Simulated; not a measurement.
# H2O (singlet): trial inputs and their diagnosis at angle H2–O1–H3 = 103.6°

2 inputs are run for H2O (singlet) as typed; the log has to tell whether the result can be used and what must change.

Method: the settings change from run to run; program: unnamed code, Gaussian basis.

**1. What is computed**

The geometry derives from a PBE0/def2-TZVP stationary point (not a proven minimum). One angle is set to the value named; bond lengths are kept.

3 atoms, charge 0, spin multiplicity 1.

Atoms are counted from 1 here; the program's logs count them from 0.

Bond lengths: O1–H2 0.960 Å, O1–H3 0.960 Å. Angles: H2–O1–H3 103.6°.

**2. Try 1**

in.yaml

```yaml
crystal:
  periodic: [false, false, false]
  atoms:
    - {symbol: O, position_ang: [0.000000, -0.066398, 0.000000]}
    - {symbol: H, position_ang: [0.000000, 0.526983, -0.754053]}
    - {symbol: H, position_ang: [0.000000, 0.526983, 0.754053]}
basis:
  gaussian: {orbitals: cc-pVTZ-DK}
hamiltonian: {xc: pbe0}
correlation: {method: sc_nevpt2, electrons: outside_noble_gas, active_space: {window: {electrons: 2, orbitals: 2}}}
```

The run is started by

```bash
$ dft run in.yaml --threads 1 --pin off --events-out ev --progress --plain --max-ram 2393MiB
```

Log:

```text
Error: invalid value for `correlation.active_space`: it starts from restricted Hartree–Fock orbitals; set hamiltonian.xc: hf without magnetization.spin_polarized
```

Wall time 0.03 s (1 thread of Arm Neoverse V2, shared host).

What is wrong: The run was refused. An active space is asked on a functional's orbitals. To mend it, start from Hartree-Fock.

**3. Try 2**

in.yaml

```yaml
crystal:
  periodic: [false, false, false]
  atoms:
    - {symbol: O, position_ang: [0.000000, -0.066398, 0.000000]}
    - {symbol: H, position_ang: [0.000000, 0.526983, -0.754053]}
    - {symbol: H, position_ang: [0.000000, 0.526983, 0.754053]}
basis:
  gaussian: {orbitals: cc-pVTZ}
correlation: {method: fic_mrcisd_q, electrons: outside_noble_gas, active_space: {window: {electrons: 2, orbitals: 200}}}
scf: {lower_state_search: off}
```

Same command.

Log:

```text
Functional definition: HF
  name "HF"
  cite "Fock, Z. Phys. 61, 126 (1930) doi:10.1007/BF01340294"
  parent pbe
  exchange = exact_x
  correlation = 0
these checks for a lower state are left out or cut short: stability, starts, cluster_reference, orbital_swaps, neighbouring_geometries, increment
342 factors; integrals over basis functions are off by at most 6.8e-4 eV
mean field evaluation 1: about -2067.8818 eV, gradient 3.2e1 eV
mean field evaluation 2: about -2067.8819 eV, gradient 3.2e1 eV
mean field evaluation 4: about -2069.6077 eV, gradient 1.4e0 eV
mean field evaluation 8: about -2069.6148 eV, gradient 2.7e-5 eV
mean field -2069.61477201 eV, -76.0569400361 hartree, gradient 4.3e-6 eV, S^2 0.000000; 0 other end points of the search recorded, 0 dependent functions left out
reference -2069.61477201 eV, -76.0569400361 hartree; 5, 5 occupied and 53, 53 virtual orbitals, 342 factors
Error: 2 electrons in 200 orbitals form no window around the highest filled level of the reference
```

Run time: 0.12 s. Hardware: 1 thread of Arm Neoverse V2, shared host.

**Diagnosis.** The run stopped with an error. The active window can't be built from these electrons and orbitals. Cure: choose counts that fit the spin, the electrons and the basis.

**4. Summary**

| try | level | ended | cause | time |
| --- | --- | --- | --- | --- |
| 1 | NEVPT2(2,2)/cc-pVTZ-DK | refused | an active space is asked on a functional's orbitals | 0.03 s |
| 2 | MRCISD+Q(2,200)/cc-pVTZ | stopped by an error | the active window can't be built from these electrons and orbitals | 0.12 s |

1 refused, 1 stopped by an error.
